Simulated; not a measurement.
**PBE against other levels and measurement: rock-salt MgS**

Programs: an electronic-structure code.

Task: For which of these properties of rock-salt MgS does PBE miss the measurement, in which direction and by how much: lattice constant a, bulk modulus, cohesive energy, zone-centre TO phonon frequency, formation enthalpy?

Result: PBE is well off the measurement for the lattice constant a (+0.81 %, at least halved by PBEsol, r²SCAN, HSE06); cohesive energy (-0.32 eV/atom, at least halved by PBEsol, r²SCAN); formation enthalpy (+0.347 eV/atom, at least halved by r²SCAN).  In between, or not called against an uncorrected reference: bulk modulus (-8.6 %), zone-centre TO phonon frequency (-6.7 %).

```
property                                            PBE     LDA  PBEsol  r²SCAN  HSE06  reference  PBE less reference
--------------------------------------  ---------------  ------  ------  ------  -----  ---------  ------------------
lattice constant a (Å)                            5.230   5.129   5.182   5.203  5.194      5.188             +0.81 %
bulk modulus B0 (GPa)                              74.0    83.2    78.1    79.8   80.1         81              -8.6 %
cohesive energy (eV/atom)                          3.72    4.36    4.03    4.01   3.78       4.04       -0.32 eV/atom
band gap (eV), at the measured cell     2.79 (indirect)    2.56    2.70    3.46   3.80          –                   –
high-frequency dielectric constant                 5.41    5.58    5.53    4.90      –          –                   –
dielectric constant ε0 (ions relaxed)              16.4    14.3    14.8    14.5      –          –                   –
Born effective charge (magnitude) (e)              2.35    2.29    2.31    2.31      –          –                   –
TO(Γ) frequency (cm⁻¹)                              224     252     243     237    235       240*              -6.7 %
zone-centre LO phonon frequency (cm⁻¹)              389     404     397     407      –          –                   –
elastic constant C11 (GPa)                          139     164     153     151    151          –                   –
elastic constant C44 (GPa)                         53.9    57.0    54.2    60.3   58.3          –                   –
Voigt–Reuss–Hill shear modulus (GPa)               51.7    58.3    54.8    57.5   56.2          –                   –
enthalpy of formation (eV/atom)                  -1.443  -1.542  -1.488  -1.677      –     -1.79*      +0.347 eV/atom
Γ–Γ gap (eV), at the measured cell                 3.72    3.48    3.59    4.64   4.82          –                   –
```

Where no measured value is used, PBE differs from HSE06 by -1.01 eV in the band gap; from r²SCAN by +10.4 % in the high-frequency dielectric constant; from r²SCAN by +13.1 % in the static dielectric constant; from r²SCAN by +1.7 % in the Born effective charge (magnitude); from r²SCAN by -4.4 % in the zone-centre LO phonon frequency; from HSE06 by -7.9 % in the elastic constant C11; from HSE06 by -7.5 % in the elastic constant C44; from HSE06 by -8.0 % in the Voigt–Reuss–Hill shear modulus; from HSE06 by -1.10 eV in the direct gap at Γ.

A star marks values at room or unstated temperature without corrections; heat and zero-point motion as a rule enlarge cells and lower moduli and gaps.

Called good within 0.30 % for the lattice constant a, 5.0 % for the bulk modulus, 0.10 eV/atom for the cohesive energy (and 5 % of it).

Called well off beyond 0.75 % for the lattice constant a, 12.5 % for the bulk modulus, 0.25 eV/atom for the cohesive energy, 15.0 % for the zone-centre TO phonon frequency, 0.150 eV/atom for the formation enthalpy (bounds picked here from the quality of each reference).

Free atoms are spin-polarised, in the lowest state found; at levels without +SOC their spin–orbit coupling is left out.

Differences are worked out from the printed values.

The references are measured values: lattice constant a corrected to a static lattice, bulk modulus corrected to a static lattice, cohesive energy corrected to a static lattice, zone-centre TO phonon frequency temperature unstated, formation enthalpy room temperature.

Unless a row names a cell, each level is at its own relaxed cell.

Density-functional gaps are differences of (generalised) Kohn–Sham levels.

The program's density-functional and Hartree–Fock values are scalar-relativistic unless marked +SOC, with PAW data made under PBE.

References as tabulated in Goldzak et al. (2022), arXiv:2208.04865; Chmeruk and Núñez-Valdez (2023), arXiv:2212.11645; Zhang et al. (2018), doi:10.1038/s41524-018-0065-z.
